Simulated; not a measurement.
2H MoTe₂: properties by level of theory

Reference values: lattice constant a 3.518 Å (measured, 300 K, no zero-point or thermal correction; as tabulated in arXiv:1605.07067); lattice parameter c 13.974 Å (measured, 300 K, no zero-point or thermal correction; as tabulated in arXiv:1605.07067).

| level (code) | lattice parameter a (Å) | lattice parameter c (Å) |
|---|---|---|
| LDA | (withheld) | (withheld) |
| PBEsol+SOC | (withheld) | 13.996 |
| PBE-D4 | 3.501 | 13.730 |
| r²SCAN-D4 | 3.546 | 14.252 |
| r²SCAN+rVV10 | 3.542 | 14.176 |

### Question
What belongs in the gaps?

### Answer

- LDA, lattice parameter a (Å): 3.473
- LDA, lattice parameter c (Å): 13.772
- PBEsol+SOC, lattice parameter a (Å): 3.495

Differences from the reference values (errors of the level alone only where the reference is corrected to a static lattice):

| level | lattice constant a (%) | lattice parameter c (%) |
|---|---|---|
| LDA | -1.28 | -1.45 |
| PBEsol+SOC | -0.65 | +0.16 |
| PBE-D4 | -0.48 | -1.75 |
| r²SCAN-D4 | +0.80 | +1.99 |
| r²SCAN+rVV10 | +0.68 | +1.45 |

Nearest: lattice constant a, not ranked (reference at room or unstated temperature); lattice parameter c, not ranked (reference at room or unstated temperature).

Caveats: LDA has no dispersion term either, though it tends to give short spacings of layers, chains or molecules (LDA); the cell comes from a level without a dispersion term, which matters for the spacing of layers, chains or molecules (PBEsol+SOC). The program's density-functional and Hartree–Fock values are scalar-relativistic unless marked +SOC, with PAW data made under PBE.

Differences are worked out from the printed values.

The computed numbers hold no vibrational or temperature effects.
